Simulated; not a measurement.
**Question.** HgS (zinc blende, space group No. 216) is relaxed with LDA in a plane-wave PAW code. What lattice parameters of the conventional cell result?

**Answer.** a = 5.812 Å.

**Question.** Is it a metal or does it have a gap at this level?

**Answer.** No gap at this level.

Measured, for comparison: a (Å) 5.841 [room temperature; 295 K; as given in arXiv:0908.2634] against 5.812. The calculation is for a static lattice.

Space group F-43m (zinc blende). The LDA relaxation kept the symmetry of its start. Scalar-relativistic: spin–orbit coupling is off unless named, which matters more the heavier the elements.

Potentials: the later of the program's two PAW sets.
